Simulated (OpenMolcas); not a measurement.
# C2H3F3 (1,1,1-trifluoroethane) at M06-L/ANO-L-VDZ

Aim: the vertical electron affinity of C2H3F3 (1,1,1-trifluoroethane) at M06-L/ANO-L-VDZ, from 2 runs. 

The results are computed with OpenMolcas 26.06.

**Experimental background.**

NIST CCCBDB quotes, for the gas: dipole moment 2.32 D.

The runs below are set against these values where they give the same quantity.

### Step 1. The system as given

C2H3F3: 8 atoms, total charge 0, spin state singlet. As SMILES, `CC(F)(F)F`. Geometry: relaxed at PBE0-D4/def2-TZVP.

Bond lengths: C1–C2 1.497 Å, C2–F3 1.341 Å, C2–F4 1.341 Å, C2–F5 1.341 Å, C1–H6 1.089 Å, C1–H7 1.089 Å, C1–H8 1.089 Å. Some angles: C1–C2–F3 111.8°, C1–C2–F4 111.8°, C1–C2–F5 111.8°, F3–C2–F4 107.1°, F3–C2–F5 107.1°, F4–C2–F5 107.1°, C2–C1–H6 109.3°, C2–C1–H7 109.3°, C2–C1–H8 109.3°, H6–C1–H7 109.7°.

### Step 2. A single-point energy at M06-L/ANO-L-VDZ

The input, geom.xyz:

```xyz
8

C     -0.615400    -0.141500     0.471500
C      0.557600     0.109900    -0.423700
F      1.692800    -0.382000     0.093900
F      0.395200    -0.458200    -1.627700
F      0.754200     1.420300    -0.629900
H     -0.441600     0.335800     1.434900
H     -0.738000    -1.214600     0.611200
H     -1.512600     0.273100     0.014000
```

The input, job.input:

```
* C2H3F3 Kohn-Sham DFT
>>> EXPORT MOLCAS_PRINT=2
&gateway
coord=geom.xyz
basis=ANO-L-VDZ
group=NoSym
&seward
gridinput
Grid=UltraFine
End of Grid
&scf
ksdft=M06L
prorbitals=1 1
```

Command:

```console
$ export MOLCAS_MEM=1860
$ pymolcas job.input > job.log
```

Standard output, shortened:

```text
--- Start Module: gateway ---
[...]
--- Stop Module: gateway /rc=_RC_ALL_IS_WELL_ ---
--- Start Module: seward ---
[...]
      Basis functions           51
--- Stop Module: seward /rc=_RC_ALL_IS_WELL_ ---
[...]
--- Start Module: scf ---
[...]
       Convergence after  11 Iterations
[...]
::    Total KS-DFT energy                            -377.5254346098
[...]
      Total spin, S                                     0.0000000000
[...]
      Total electronic charge=   42.000000
      Total            charge=   -0.000000
[...]
      Dipole Moment (debye):
      Origin of the operator (angstrom)=    0.6021    0.1194   -0.4577
                   X= -2.3117E+00               Y= -4.9474E-01               Z=  1.7646E+00           Total=  2.9500E+00
      Quadrupole Moment (debye*angstrom):
[...]
--- Stop Module: scf /rc=_RC_ALL_IS_WELL_ ---
[...]
```

It took 20 s on 1 thread of Arm Neoverse V1, shared host; peak memory 0.38 GiB.

### Step 3. The doublet anion, same level

geom.xyz is that of step 2.

The input, job.input:

```
&GATEWAY
  COORD
  geom.xyz
  BASIS
  ANO-L-VDZ
  GROUP
  NoSym

&SEWARD
  GRIDINPUT
  Grid=UltraFine
  End of Grid

&SCF
  UHF
  CHARGE
  -1
  SPIN
  2
  KSDFT
  M06L
  PRORBITALS
  1 1
```

Command:

```console
$ export MOLCAS_MEM=1860
$ pymolcas job.input > job.log
```

Standard output, shortened:

```text
--- Start Module: gateway ---
[...]
--- Stop Module: gateway /rc=_RC_ALL_IS_WELL_ ---
--- Start Module: seward ---
[...]
      Basis functions           51
--- Stop Module: seward /rc=_RC_ALL_IS_WELL_ ---
[...]
--- Start Module: scf ---
[...]
       Convergence after  16 Iterations
[...]
::    Total KS-DFT energy                            -377.4407225166
[...]
      Total spin, S                                     0.5003173494
[...]
      Total electronic charge=   43.000000
      Total            charge=   -1.000000
[...]
      Dipole Moment (debye):
      Origin of the operator (angstrom)=    0.6021    0.1194   -0.4577
                   X=  4.5870E+00               Y=  9.8309E-01               Z= -3.5005E+00           Total=  5.8532E+00
      Center of Charge (angstrom)
[...]
--- Stop Module: scf /rc=_RC_ALL_IS_WELL_ ---
[...]
```

It took 44 s on 1 thread of Arm Neoverse V1, shared host; peak memory 0.38 GiB.

### Step 4. What came out

Level: M06-L/ANO-L-VDZ.

```
                                         quantity          value
                     singlet C2H3F3: total energy  -377.52543 Eh
                    singlet C2H3F3: dipole moment         2.95 D
                      singlet C2H3F3: HOMO energy      -10.02 eV
                      singlet C2H3F3: LUMO energy        0.45 eV
                    singlet C2H3F3: HOMO–LUMO gap       10.47 eV
                      doublet anion: total energy  -377.44072 Eh
doublet anion: HOMO energy (highest over α and β)        3.80 eV
 doublet anion: LUMO energy (lowest over α and β)        5.27 eV
                              doublet anion: ⟨S²⟩          0.751
vertical electron affinity (to the doublet anion)      -2.305 eV
```

In words: This program's gradients are faulty for this kind of reference, so any forces in the log (doublet anion) can't be trusted; the energy can. The anion lies 2.31 eV (53 kcal/mol) above the neutral: the electron isn't bound at this level, and such a value depends on the basis. Without diffuse functions anions come out too high. At M06-L/ANO-L-VDZ: The measured dipole moment is 2.32 D (NIST CCCBDB); the computed value is 0.63 D (27 %) too high. Mulliken charges (doublet anion) run from -0.30 on H6 to +0.65 on C2. The HOMO (doublet anion) lies at positive energy, 3.80 eV, as semi-local functionals often give for anions; only total energies tell whether the electron is bound.
